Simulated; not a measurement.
# C₃H₇N: single points with varied inputs

Aim: run C₃H₇N under a spread of inputs, and see what each costs and gives.

Program: an electronic-structure code, Gaussian basis. Level of theory: the settings change from run to run. These are calculated values, not measurements.

### 1 The geometry

The geometry comes from an earlier relaxation with PBE0-D4 in a triple-zeta def2 set; it is a stationary point, not always the lowest conformer.

SMILES `C=NCC`, 11 atoms, charge 0, spin multiplicity 1.

Atoms are counted from 1 here; the program's logs count them from 0.

Bond lengths: C1–N2 1.257 Å, C1–H5 1.090 Å, C1–H6 1.100 Å, N2–C3 1.444 Å, C3–C4 1.518 Å, C3–H7 1.102 Å, C3–H8 1.095 Å, C4–H9 1.092 Å, C4–H10 1.091 Å, C4–H11 1.092 Å. Angles: N2–C1–H5 119.5°, N2–C1–H6 123.2°, H5–C1–H6 117.3°, C1–N2–C3 118.0°, N2–C3–C4 110.5°, N2–C3–H7 111.9°, N2–C3–H8 107.2°, C4–C3–H7 110.5°, C4–C3–H8 109.1°, H7–C3–H8 107.5°, C3–C4–H9 110.8°, C3–C4–H10 110.5°, C3–C4–H11 110.6°, H9–C4–H10 108.0°, H9–C4–H11 108.3°, H10–C4–H11 108.6°.

Geometry (Å):

```csv
atom,x (Å),y (Å),z (Å)
C1,-0.7387,1.7389,0.3515
N2,-0.6860,0.7433,-0.4140
C3,-0.3117,-0.5304,0.1538
C4,0.9232,-1.0783,-0.5376
H5,-1.0127,2.7130,-0.0530
H6,-0.5210,1.6826,1.4281
H7,-0.1465,-0.4623,1.2413
H8,-1.1493,-1.2170,-0.0099
H9,1.7831,-0.4261,-0.3693
H10,0.7581,-1.1488,-1.6141
H11,1.1670,-2.0721,-0.1562
```

### 2 wB97M-V/aug-pcseg-2

This run has a grid of angular degree 47.

The input, in.yaml:

```yaml
crystal:
  periodic: [false, false, false]
  atoms:
    - {symbol: C, position_ang: [-0.738738, 1.738909, 0.351460]}
    - {symbol: N, position_ang: [-0.686025, 0.743279, -0.414005]}
    - {symbol: C, position_ang: [-0.311728, -0.530357, 0.153811]}
    - {symbol: C, position_ang: [0.923207, -1.078277, -0.537561]}
    - {symbol: H, position_ang: [-1.012739, 2.713004, -0.053031]}
    - {symbol: H, position_ang: [-0.520996, 1.682555, 1.428105]}
    - {symbol: H, position_ang: [-0.146505, -0.462281, 1.241307]}
    - {symbol: H, position_ang: [-1.149323, -1.216965, -0.009915]}
    - {symbol: H, position_ang: [1.783125, -0.426088, -0.369305]}
    - {symbol: H, position_ang: [0.758141, -1.148756, -1.614116]}
    - {symbol: H, position_ang: [1.166979, -2.072125, -0.156150]}
basis:
  gaussian: {orbitals: aug-pcseg-2, final_grid: {core_spheres: 20, valence_spheres: 16, degree: 47}}
hamiltonian: {xc: {name: wB97M-V}}
```

Launch:

```bash
$ dft run in.yaml --threads 2 --pin off --events-out ev --progress --plain --max-ram 4352MiB
```

The program printed (excerpt; [...] marks lines left out):

```text
Functional definition: wB97M-V
  name "wB97M-V"
  cite "Mardirossian & Head-Gordon, J. Chem. Phys. 144, 214110 (2016) doi:10.1063/1.4952647"
  cite "Becke, J. Chem. Phys. 107, 8554 (1997) doi:10.1063/1.475007"
  cite "Vydrov & Van Voorhis, J. Chem. Phys. 133, 244103 (2010) doi:10.1063/1.3521275"
  # Of w^i u^j: cxij and so on, Table III.
[...]
  gx(w, u) = 1 - cx + cx01*u + cx10*w
  gss(w, u) = css00 + css04*u^4 + css10*w + css20*w^2 + css43*w^4*u^3
  gos(w, u) = cos00 + cos10*w + (cos20 + cos21*u)*w^2 + (cos60 + cos61*u)*w^6
[...]
      + integral(e_c_pw_mod_opposite_spin*gos(b97_w_opposite, b97_u_opposite)) + vv10(b, c)
1223 factors; their error is unknown
628 factors; integrals over basis functions are off by at most 3.4e-5 eV
[...]
mean field -4713.75487743 eV, -173.2272966476 hartree, gradient 7.9e-5 eV, S^2 0.000000; 0 other end points of the search recorded, 0 dependent functions left out
reference -4713.75495037 eV, -173.2272993282 hartree; 16, 16 occupied and 329, 329 virtual orbitals, 1223 factors
Total energy: -4713.75495037 eV, -173.2272993282 hartree
```

Run time: 22 s. Hardware: 2 threads of Arm Neoverse V1, shared host; peak memory 1.1 GiB.

### 3 HF/x2c-TZVPPall

Edit in.yaml of step 2 so:

```diff
@@ -15,3 +15,4 @@
 basis:
-  gaussian: {orbitals: aug-pcseg-2, final_grid: {core_spheres: 20, valence_spheres: 16, degree: 47}}
-hamiltonian: {xc: {name: wB97M-V}}
+  gaussian: {orbitals: x2c-TZVPPall}
+hamiltonian: {xc: {name: HF}}
+output: {forces: true}
```

Same command.

The program printed (excerpt; [...] marks lines left out):

```text
Functional definition: HF
  name "HF"
  cite "Fock, Z. Phys. 61, 126 (1930) doi:10.1007/BF01340294"
  parent pbe
[...]
1294 factors; their error is unknown
[...]
mean field -4686.89645562 eV, -172.2402678516 hartree, gradient 2.2e-5 eV, S^2 0.000000; 0 other end points of the search recorded, 0 dependent functions left out
[...]
reference -4686.89645562 eV, -172.2402678516 hartree; 16, 16 occupied and 206, 206 virtual orbitals, 1294 factors
Total energy: -4686.89645562 eV, -172.2402678516 hartree
Relativity: scalar
Atom 0 at    -0.738738     1.738909     0.351460 Å, force     0.012238    -0.581488    -0.503343 eV/Å
Atom 1 at    -0.686025     0.743279    -0.414005 Å, force    -0.038339     1.078851     0.908703 eV/Å
Atom 2 at    -0.311728    -0.530357     0.153811 Å, force    -0.305651    -0.280180     0.296787 eV/Å
Atom 3 at     0.923207    -1.078277    -0.537561 Å, force     0.331180    -0.138950    -0.175373 eV/Å
Atom 4 at    -1.012739     2.713004    -0.053031 Å, force     0.109522    -0.391820     0.181638 eV/Å
Atom 5 at    -0.520996     1.682555     1.428105 Å, force    -0.105096     0.040035    -0.519541 eV/Å
Atom 6 at    -0.146505    -0.462281     1.241307 Å, force    -0.058573    -0.035610    -0.431071 eV/Å
Atom 7 at    -1.149323    -1.216965    -0.009915 Å, force     0.291297     0.223927     0.083421 eV/Å
Atom 8 at     1.783125    -0.426088    -0.369305 Å, force    -0.230667    -0.190490    -0.052118 eV/Å
Atom 9 at     0.758141    -1.148756    -1.614116 Å, force     0.054002     0.008185     0.318438 eV/Å
Atom 10 at     1.166979    -2.072125    -0.156150 Å, force    -0.059914     0.267540    -0.107540 eV/Å
Dipole moment:     0.066720     0.018609     0.333324 e Å
```

Wall time 3.6 s (2 threads of Arm Neoverse V1, shared host); peak memory 0.5 GiB.

Largest force 1.411 eV/Å, dipole 1.64 D.

### 4 rPW86-PBE/aug-cc-pVTZ

Set apart from the defaults: charge -1, multiplicity 2, restricted open-shell orbitals, atoms shaken by 0.15 Å, D3(BJ) with three-body dispersion.

The input, in.yaml:

```yaml
crystal:
  periodic: [false, false, false]
  atoms:
    - {symbol: C, position_ang: [-0.711537, 1.578254, 0.194739]}
    - {symbol: N, position_ang: [-0.685804, 0.800411, -0.164967]}
    - {symbol: C, position_ang: [-0.473360, -0.555550, 0.112873]}
    - {symbol: C, position_ang: [0.862775, -1.229548, -0.623356]}
    - {symbol: H, position_ang: [-1.115180, 2.719624, -0.264248]}
    - {symbol: H, position_ang: [-0.535249, 1.854721, 1.643931]}
    - {symbol: H, position_ang: [-0.256267, -0.405198, 1.335599]}
    - {symbol: H, position_ang: [-1.123475, -1.186040, -0.218294]}
    - {symbol: H, position_ang: [1.897032, -0.316218, -0.411224]}
    - {symbol: H, position_ang: [0.556433, -1.182752, -1.869084]}
    - {symbol: H, position_ang: [1.114859, -1.906386, -0.143001]}
basis:
  gaussian: {orbitals: aug-cc-pVTZ}
total_charge: -1
magnetization: {spin_polarized: false, initial_magnetization: 1}
hamiltonian: {xc: {name: rPW86-PBE}, dispersion: d3bjatm}
output: {forces: true}
```

Launched as before.

The program printed (excerpt; [...] marks lines left out):

```text
Functional definition: rPW86-PBE
  name "rPW86-PBE"
  cite "Murray, Lee & Langreth, J. Chem. Theory Comput. 5, 2754 (2009) doi:10.1021/ct900365q"
  cite "Perdew, Burke & Ernzerhof, Phys. Rev. Lett. 77, 3865 (1996) doi:10.1103/PhysRevLett.77.3865"
  parent pbe
[...]
1244 factors; their error is unknown
[...]
mean field -4708.26724977 eV, -173.0256300508 hartree, gradient 9.3e-6 eV, S^2 0.750000; 11 other end points of the search recorded, 0 dependent functions left out
[...]
reference -4708.26735035 eV, -173.0256337472 hartree; 17, 16 occupied and 328, 329 virtual orbitals, 1244 factors
Total energy: -4708.46798091 eV, -173.0330067840 hartree
Atom 0 at    -0.711537     1.578254     0.194739 Å, force    -4.833970    97.406571    43.203766 eV/Å
Atom 1 at    -0.685804     0.800411    -0.164967 Å, force     3.459865   -94.382634   -43.454872 eV/Å
Atom 2 at    -0.473360    -0.555550     0.112873 Å, force     7.273560     2.301906     3.487876 eV/Å
Atom 3 at     0.862775    -1.229548    -0.623356 Å, force    -3.808738    16.668689    -8.922135 eV/Å
Atom 4 at    -1.115180     2.719624    -0.264248 Å, force     0.889379    -1.390089     0.749423 eV/Å
Atom 5 at    -0.535249     1.854721     1.643931 Å, force     0.062351    -0.481768    -1.260681 eV/Å
Atom 6 at    -0.256267    -0.405198     1.335599 Å, force    -0.706284    -1.359310    -2.337293 eV/Å
Atom 7 at    -1.123475    -1.186040    -0.218294 Å, force    -4.947948    -3.387694    -1.225852 eV/Å
Atom 8 at     1.897032    -0.316218    -0.411224 Å, force    -2.666118    -2.364554    -0.772342 eV/Å
Atom 9 at     0.556433    -1.182752    -1.869084 Å, force     1.242148    -0.839964     3.435723 eV/Å
Atom 10 at     1.114859    -1.906386    -0.143001 Å, force     4.035754   -12.171155     7.096388 eV/Å
Dipole moment:    -0.109401     0.625625     0.468549 e Å
```

Wall time 2.8 min (2 threads of Arm Neoverse V1, shared host); peak memory 1.8 GiB.

Largest force 106.668 eV/Å.

### 5 wPBEh/def2-TZVPD

This run has high accuracy.

The input, in.yaml:

```yaml
crystal:
  periodic: [false, false, false]
  atoms:
    - {symbol: C, position_ang: [-0.738738, 1.738909, 0.351460]}
    - {symbol: N, position_ang: [-0.686025, 0.743279, -0.414005]}
    - {symbol: C, position_ang: [-0.311728, -0.530357, 0.153811]}
    - {symbol: C, position_ang: [0.923207, -1.078277, -0.537561]}
    - {symbol: H, position_ang: [-1.012739, 2.713004, -0.053031]}
    - {symbol: H, position_ang: [-0.520996, 1.682555, 1.428105]}
    - {symbol: H, position_ang: [-0.146505, -0.462281, 1.241307]}
    - {symbol: H, position_ang: [-1.149323, -1.216965, -0.009915]}
    - {symbol: H, position_ang: [1.783125, -0.426088, -0.369305]}
    - {symbol: H, position_ang: [0.758141, -1.148756, -1.614116]}
    - {symbol: H, position_ang: [1.166979, -2.072125, -0.156150]}
basis:
  gaussian: {orbitals: def2-TZVPD}
hamiltonian: {xc: {name: wPBEh}}
accuracy: high
output: {forces: true}
```

Same command.

The program printed (excerpt; [...] marks lines left out):

```text
Functional definition: wPBEh
  name "wPBEh"
  cite "Heyd, Scuseria & Ernzerhof, J. Chem. Phys. 118, 8207 (2003) doi:10.1063/1.1564060"
  cite "Krukau, Vydrov, Izmaylov & Scuseria, J. Chem. Phys. 125, 224106 (2006) doi:10.1063/1.2404663"
  cite "Heyd & Scuseria, J. Chem. Phys. 120, 7274 (2004) doi:10.1063/1.1668634"
  cite "Ernzerhof & Perdew, J. Chem. Phys. 109, 3313 (1998) doi:10.1063/1.476928"
  cite "Perdew, Burke & Ernzerhof, Phys. Rev. Lett. 77, 3865 (1996) doi:10.1103/PhysRevLett.77.3865"
  parent pbe
[...]
3553 factors; integrals over basis functions are off by at most 3.8e-9 eV
149 factors; integrals over basis functions are off by at most 1.3e-9 eV
[...]
mean field -4710.89686636 eV, -173.1222666781 hartree, gradient 3.6e-8 eV, S^2 0.000000; 0 other end points of the search recorded, 0 dependent functions left out
[...]
Atom 1 at    -0.686025     0.743279    -0.414005 Å, force    -0.001206     0.012006     0.042206 eV/Å
Atom 2 at    -0.311728    -0.530357     0.153811 Å, force    -0.005417    -0.029514    -0.013443 eV/Å
Atom 3 at     0.923207    -1.078277    -0.537561 Å, force     0.012417    -0.010572    -0.003222 eV/Å
Atom 4 at    -1.012739     2.713004    -0.053031 Å, force     0.002478    -0.009183     0.005741 eV/Å
Atom 5 at    -0.520996     1.682555     1.428105 Å, force    -0.002026    -0.003259    -0.009062 eV/Å
Atom 6 at    -0.146505    -0.462281     1.241307 Å, force    -0.003227     0.004533    -0.008839 eV/Å
Atom 7 at    -1.149323    -1.216965    -0.009915 Å, force     0.006919     0.004568     0.002126 eV/Å
Atom 8 at     1.783125    -0.426088    -0.369305 Å, force    -0.003153    -0.006657    -0.002838 eV/Å
Atom 9 at     0.758141    -1.148756    -1.614116 Å, force     0.003102    -0.002657     0.006164 eV/Å
Atom 10 at     1.166979    -2.072125    -0.156150 Å, force     0.001110     0.004733    -0.002905 eV/Å
Dipole moment:     0.069012    -0.012447     0.293898 e Å
```

Wall time 27 s (2 threads of Arm Neoverse V1, shared host); peak memory 1.2 GiB.

Largest force 0.044 eV/Å, dipole 1.45 D.

### 6 BLYP/cc-pVTZ-DK

This run has finite nuclei, high accuracy.

Edit in.yaml of step 5 so:

```diff
@@ -15,4 +15,4 @@
 basis:
-  gaussian: {orbitals: def2-TZVPD}
-hamiltonian: {xc: {name: wPBEh}}
+  gaussian: {orbitals: cc-pVTZ-DK, nuclear_model: gaussian}
+hamiltonian: {xc: {name: BLYP}}
 accuracy: high
```

Launched as before.

The program printed (excerpt; [...] marks lines left out):

```text
Functional definition: BLYP
  name "BLYP"
  cite "Becke, Phys. Rev. A 38, 3098 (1988) doi:10.1103/PhysRevA.38.3098"
  cite "Lee, Yang & Parr, Phys. Rev. B 37, 785 (1988) doi:10.1103/PhysRevB.37.785"
[...]
3965 factors; integrals over basis functions are off by at most 3.7e-9 eV
[...]
mean field -4716.03617243 eV, -173.3111326928 hartree, gradient 2.6e-8 eV, S^2 0.000000; 0 other end points of the search recorded, 0 dependent functions left out
[...]
reference -4716.03623144 eV, -173.3111348612 hartree; 16, 16 occupied and 202, 202 virtual orbitals, 3965 factors
Total energy: -4716.03623144 eV, -173.3111348612 hartree
Relativity: scalar
Atom 0 at    -0.738738     1.738909     0.351460 Å, force    -0.067364     0.678668     0.365049 eV/Å
Atom 1 at    -0.686025     0.743279    -0.414005 Å, force    -0.152611    -0.183041    -0.718728 eV/Å
Atom 2 at    -0.311728    -0.530357     0.153811 Å, force    -0.133696    -0.311918     0.247345 eV/Å
Atom 3 at     0.923207    -1.078277    -0.537561 Å, force     0.273380    -0.164246    -0.150553 eV/Å
Atom 4 at    -1.012739     2.713004    -0.053031 Å, force    -0.033762     0.164217    -0.023854 eV/Å
Atom 5 at    -0.520996     1.682555     1.428105 Å, force     0.024343     0.041602     0.199740 eV/Å
Atom 6 at    -0.146505    -0.462281     1.241307 Å, force     0.020446    -0.018769     0.188158 eV/Å
Atom 7 at    -1.149323    -1.216965    -0.009915 Å, force    -0.125198    -0.114093    -0.010841 eV/Å
Atom 8 at     1.783125    -0.426088    -0.369305 Å, force     0.137443     0.075399     0.015697 eV/Å
Atom 9 at     0.758141    -1.148756    -1.614116 Å, force     0.001578    -0.020204    -0.155669 eV/Å
Atom 10 at     1.166979    -2.072125    -0.156150 Å, force     0.055439    -0.147614     0.043656 eV/Å
Dipole moment:     0.058036    -0.020974     0.252033 e Å
```

Wall time 24 s (2 threads of Arm Neoverse V1, shared host); peak memory 1.2 GiB.

Largest force 0.774 eV/Å, dipole 1.25 D.

(Continued in part 2 of 2.)
